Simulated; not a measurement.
# C₃H₅N: inputs that go wrong

3 inputs were typed for C₃H₅N. Each is run as it stands; the log then has to tell whether the result can be used.

Computed with an electronic-structure code, Gaussian basis. Level: the settings change from run to run.

## Step 1: The relaxed structure

The structure was relaxed beforehand with PBE0-D4 in a triple-zeta def2 set.

SMILES `C=CN=C`, 9 atoms, charge 0, spin multiplicity 1.

Atoms are counted from 1 here; the program's logs count them from 0.

Bond lengths: C1–C2 1.328 Å, C1–H5 1.082 Å, C1–H6 1.083 Å, C2–N3 1.393 Å, C2–H7 1.094 Å, N3–C4 1.266 Å, C4–H8 1.088 Å, C4–H9 1.098 Å. Angles: C2–C1–H5 121.1°, C2–C1–H6 120.3°, H5–C1–H6 118.7°, C1–C2–N3 121.2°, C1–C2–H7 121.0°, N3–C2–H7 117.8°, C2–N3–C4 117.6°, N3–C4–H8 119.3°, N3–C4–H9 123.1°, H8–C4–H9 117.6°.

Geometry (Å):

```
atom    x (Å)    y (Å)    z (Å)
  C1  -0.2722   1.4850  -0.8519
  C2   0.1505   0.3022  -0.4193
  N3  -0.3958  -0.2884   0.7174
  C4   0.0591  -1.4162   1.0679
  H5   0.1542   1.9417  -1.7355
  H6  -1.0559   2.0122  -0.3212
  H7   0.9413  -0.2407  -0.9461
  H8  -0.3474  -1.9033   1.9518
  H9   0.8547  -1.9386   0.5198
```

## Step 2: Attempt 1

in.yaml

```yaml
crystal:
  periodic: [false, false, false]
  atoms:
    - {symbol: C, position_ang: [-0.514418, 2.806273, -1.609806]}
    - {symbol: C, position_ang: [0.284478, 0.571090, -0.792452]}
    - {symbol: N, position_ang: [-0.748018, -0.545020, 1.355631]}
    - {symbol: C, position_ang: [0.111640, -2.676298, 2.018083]}
    - {symbol: H, position_ang: [0.291490, 3.669295, -3.279710]}
    - {symbol: H, position_ang: [-1.995276, 3.802481, -0.606893]}
    - {symbol: H, position_ang: [1.778746, -0.454826, -1.787858]}
    - {symbol: H, position_ang: [-0.656521, -3.596806, 3.688341]}
    - {symbol: H, position_ang: [1.615119, -3.663492, 0.982352]}
basis:
  gaussian: {orbitals: def2-mTZVP, fitting: {mean_field: def2-universal-jkfit}}
magnetization: {spin_polarized: true, initial_magnetization: 2}
hamiltonian: {xc: {name: PBE0-DH}}
scf: {lower_state_search: light}
output: {forces: true}
```

Run with:

```bash
dft run in.yaml --threads 2 --pin off --events-out ev --progress --plain --max-ram 4352MiB
```

The log of the run (excerpt; [...] marks lines left out):

```text
Functional definition: PBE0-DH
  name "PBE0-DH"
  cite "Brémond & Adamo, J. Chem. Phys. 135, 024106 (2011) doi:10.1063/1.3604569"
  cite "Perdew, Burke & Ernzerhof, Phys. Rev. Lett. 77, 3865 (1996) doi:10.1103/PhysRevLett.77.3865"
[...]
392 factors; integrals over basis functions are off by at most 1.1e0 eV
[...]
mean field -4640.35591620 eV, -170.5299345741 hartree, gradient 2.7e-6 eV, S^2 6.059000; 11 other end points of the search recorded, 0 dependent functions left out
4 core orbitals not correlated: weight in the atoms' cores, before any rotation towards them, 1.000 or more for the frozen orbitals, at most 0.000 for the correlated occupied ones
reference -4640.35594720 eV, -170.5299357135 hartree; 12, 10 occupied and 75, 77 virtual orbitals, 392 factors
second order -11.09699559 eV of doubles, -0.00000000 eV of singles
[...]
Total energy: -4641.74307165 eV, -170.5809115968 hartree
Atom 0 at    -0.514418     2.806273    -1.609806 Å, force    -0.057977     0.292841    -0.163691 eV/Å
Atom 1 at     0.284478     0.571090    -0.792452 Å, force     0.580598     0.060375    -0.753983 eV/Å
Atom 2 at    -0.748018    -0.545020     1.355631 Å, force     0.222819    -0.234325    -0.083026 eV/Å
Atom 3 at     0.111640    -2.676298     2.018083 Å, force     0.239084    -0.763609     0.321096 eV/Å
Atom 4 at     0.291490     3.669295    -3.279710 Å, force    -0.659007    -0.587251     1.270751 eV/Å
Atom 5 at    -1.995276     3.802481    -0.606893 Å, force     1.124112    -0.702466    -0.804305 eV/Å
Atom 6 at     1.778746    -0.454826    -1.787858 Å, force    -1.078286     0.810041     0.662511 eV/Å
Atom 7 at    -0.656521    -3.596806     3.688341 Å, force     0.523872     0.569725    -1.092596 eV/Å
Atom 8 at     1.615119    -3.663492     0.982352 Å, force    -0.895216     0.554669     0.643242 eV/Å
Dipole moment:    -0.090811     0.205083    -0.053674 e Å
```

Run time: 22 s. Hardware: 2 threads of Arm Neoverse V2, shared host.

**Diagnosis.** It ended without an error, which proves nothing about the input. The coordinates are in bohr but typed as ångström. The shortest distance is 2.05 Å (C1–H5), against 1.08 Å in the relaxed molecule. It also asks for charge 0 and multiplicity 3, another species or state than the molecule above. Its energy is no property of the relaxed molecule. Fix: take the coordinates from the file in ångström, and set charge and spin to those of the species named.

## Step 3: Attempt 2

in.yaml

```yaml
crystal:
  periodic: [true, true, true]
  atoms:
    - {symbol: C, position_ang: [-0.326024, 1.389257, -0.890172]}
    - {symbol: C, position_ang: [-0.202953, 0.374603, 0.008317]}
    - {symbol: N, position_ang: [-0.359762, -0.445039, 0.748965]}
    - {symbol: C, position_ang: [-0.168786, -1.526134, 1.130725]}
    - {symbol: H, position_ang: [-0.009321, 1.895183, -1.596454]}
    - {symbol: H, position_ang: [-1.244463, 2.072231, -0.359727]}
    - {symbol: H, position_ang: [0.744042, -0.216687, -0.784332]}
    - {symbol: H, position_ang: [-0.353733, -2.034727, 2.067060]}
    - {symbol: H, position_ang: [0.849256, -1.880751, 0.421047]}
basis:
  gaussian: {orbitals: cc-pVTZ-DK, fitting: {mean_field: def2-universal-jkfit}, point_charges: [{charge: 0.50, position_ang: [4.616, 0.674, -0.781]}]}
hamiltonian: {xc: {name: HF}}
correlation: {method: ccsd_t}
```

The command is unchanged.

The log of the run:

```text
Error: YAML parse error: error: line 2 column 3: crystal: missing field `lattice` (a structure is typed as `lattice` and `atoms`, a molecule's as `atoms` in Å alone, or read from a run's directory, `checkpoint`)
 --> <input>:2:3
  |
1 | crystal:
2 |   periodic: [true, true, true]
  |   ^ crystal: missing field `lattice` (a structure is typed as `lattice` and `atoms`, a molecule's as `atoms` in Å alone, or read from a run's directory, `checkpoint`)
3 |   atoms:
4 |     - {symbol: C, position_ang: [-0.326024, 1.389257, -0.890172]}
  |
```

Run time: 0.05 s. Hardware: 2 threads of Arm Neoverse V2, shared host.

What is wrong: The program refused the input. The molecule is marked periodic without a cell. Its coordinates are also moved off the relaxed structure. Fix: set periodic to false, or give a lattice, and remove the point charge.

## Step 4: Attempt 3

in.yaml

```yaml
crystal:
  periodic: [false, false, false]
  atoms:
    - {symbol: C, position_ang: [-0.062402, 1.838372, -1.009706]}
    - {symbol: C, position_ang: [0.220926, 0.491988, -0.428254]}
    - {symbol: N, position_ang: [-0.390300, -0.463002, 0.734998]}
    - {symbol: C, position_ang: [0.061886, -1.423652, 0.977483]}
    - {symbol: H, position_ang: [0.172694, 1.935090, -1.622536]}
    - {symbol: H, position_ang: [-0.939857, 1.914850, -0.222281]}
    - {symbol: H, position_ang: [0.913319, -0.200985, -0.835700]}
    - {symbol: H, position_ang: [-0.234203, -1.805522, 1.769191]}
    - {symbol: H, position_ang: [0.726484, -2.152877, 0.605970]}
basis:
  gaussian: {orbitals: def2-TZVPPP}
hamiltonian: {xc: {name: B3LYP}, dispersion: d3bj}
output: {forces: true}
```

The command is unchanged.

The log of the run:

```text
Error: <dir> can't be read: No such file or directory (os error 2)
```

Wall time 0.05 s (2 threads of Arm Neoverse V2, shared host).

Diagnosis: Nothing was computed: the input was turned down at the start. Its message: «<dir> can't be read: No such file or directory (os error 2)» No basis of that name is known. The cure: name a listed orbital basis. Its coordinates are also moved off the relaxed structure.

## Step 5: Summary

```
attempt               level      ended                                              cause    time
      1  PBE0-DH/def2-mTZVP  converged  the coordinates are in bohr but typed as ångström    22 s
      2  CCSD(T)/cc-pVTZ-DK    refused     the molecule is marked periodic without a cell  0.05 s
      3   B3LYP/def2-TZVPPP    refused                     no basis of that name is known  0.05 s
```

1 converged, 2 refused. A refusal costs next to no computing time. The dangerous case is the input that converges on a wrong geometry, charge, spin, basis or grid: often only a look at the input shows it.
